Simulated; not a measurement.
In r²SCAN (plane waves, PAW), Tl in the hcp (Mg type) structure (P6_3/mmc) relaxes to a = 3.522 Å, c = 5.597 Å. Tl has 12 nearest neighbours from 3.46 Å (anticuboctahedral).

Electronic character: metallic (no gap).

Measured, for comparison: V (Å³/atom) 27.99 [static lattice; 0 K; as given in K. Lejaeghere, V. Van Speybroeck, G. Van Oost et al., Critical reviews in solid state and materials sciences (2013), arXiv:1204.2733] against 30.07. The calculation is for a static lattice.

The r²SCAN relaxation kept the symmetry of its start. Axis ratios of metals converge slowly with the k-mesh, so a and c are less sure than the volume. Scalar-relativistic: spin–orbit coupling is off unless named, which matters more the heavier the elements.

Potentials: the later of the program's two PAW sets.
